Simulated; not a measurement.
1T (CdI2-type) ZrS2: properties by level of theory

Reference values: lattice constant a 3.662 Å (measured, temperature not stated, not corrected to a static lattice; as tabulated in Björkman (2014), arXiv:1406.2436); lattice parameter c 5.805 Å (measured, temperature not stated, zero-point anharmonic expansion removed (computed with revB86b-DF2); no thermal correction; as tabulated in Björkman (2014), arXiv:1406.2436); band gap 1.7 eV (measured, temperature not stated, no zero-point or thermal correction, fundamental, indirect, our sources range from 1.68 to 1.78; as tabulated in Rybak et al. (2022), arXiv:2210.12074).

```
level (code)     equilibrium lattice constant a (Å)  c axis length (Å)  band gap (eV)
---------------  ----------------------------------  -----------------  -------------
PBEsol                                   ?              5.886           0.78
PBE-D4                                   ?              5.822           0.79
rVV10                                    ?                  ?           0.82
HSE06                                3.677                  ?           1.64
```

**Question.** Complete the blanks.

**Answer.** 
- PBEsol, equilibrium lattice constant a (Å): 3.627
- PBE-D4, equilibrium lattice constant a (Å): 3.648
- rVV10, equilibrium lattice constant a (Å): 3.702
- rVV10, c axis length (Å): 5.831
- HSE06, c axis length (Å): 6.563

Differences from the reference values (errors of the level alone only where the reference is corrected to a static lattice):

| level | lattice constant a (%) | lattice parameter c (%) | band gap (eV) |
|---|---|---|---|
| PBEsol | -0.96 | +1.40 | -0.92 |
| PBE-D4 | -0.38 | +0.29 | -0.91 |
| rVV10 | +1.09 | +0.45 | -0.88 |
| HSE06 | +0.41 | +13.1 | -0.06 |

Nearest: lattice constant a, not ranked (reference at room or unstated temperature); lattice parameter c, not ranked (reference at room or unstated temperature); band gap, HSE06.

Computed values are for a static lattice. Spin–orbit coupling is included only where a level's name says +SOC; with heavier elements it mostly lowers gaps and can invert bands.  Lattice constants are each level's own equilibrium values. Band gaps of PBEsol and HSE06 are at the measured cell (atoms relaxed with PBEsol); PBE-D4 at the level's own relaxed cell; rVV10 at the level's own equilibrium cell. Cutoffs and k meshes differ between the levels. The program's density-functional and Hartree–Fock values are scalar-relativistic unless marked +SOC, with PAW data made under PBE.

Caveats: the lattice constants a and c come from a level without a dispersion term, which matters for the spacing of layers, chains or molecules (PBEsol, HSE06). The program's density-functional and Hartree–Fock values are scalar-relativistic unless marked +SOC, with PAW data made under PBE.

Differences are worked out from the printed values.

Computed values are for the static lattice.
